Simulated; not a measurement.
In the unnamed program at the r²SCAN level (PAW), ZnTe in the zinc blende structure (F-43m) relaxes to a = 6.115 Å. Zn has 4 nearest neighbours from 2.65 Å (tetrahedral); Te has 4 nearest neighbours from 2.65 Å (tetrahedral). Its formation energy from the elements is -55 kJ/mol of atoms, with no fitted shifts.

The Kohn–Sham gap is 1.78 eV (direct). The valence maximum lies at Γ and the conduction minimum at Γ.

Measured, for comparison: gap (eV) 2.43 [direct; static lattice; as given in Anna Miglio, Véronique Brousseau-Couture, Emile Godbout et al., npj Computational Materials (2020), arXiv:2011.12765] against 1.78 (no spin–orbit coupling); a (Å) 6.104 [room temperature; as given in Martin Albrecht, Beate Paulus, Hermann Stoll, Physical review. B, Condensed matter (1997), arXiv:cond-mat/9706128] against 6.115; ΔH_f (eV/atom) -0.61 [room temperature; 298 K; as given in Yubo Zhang, Daniil A. Kitchaev, Julia Yang et al., npj Computational Materials (2018), doi:10.1038/s41524-018-0065-z] against -0.57. The calculation is for a static lattice.

The r²SCAN relaxation kept the symmetry of its start. The references are the lowest solids computed at this level, not always the standard phases. Scalar-relativistic: spin–orbit coupling is off unless named, which matters more the heavier the elements.

Potentials: the earlier of the program's two PAW sets. The files were generated under PBE; for other functionals the program regenerates the frozen cores, and for LDA and PBEsol the local potential too.
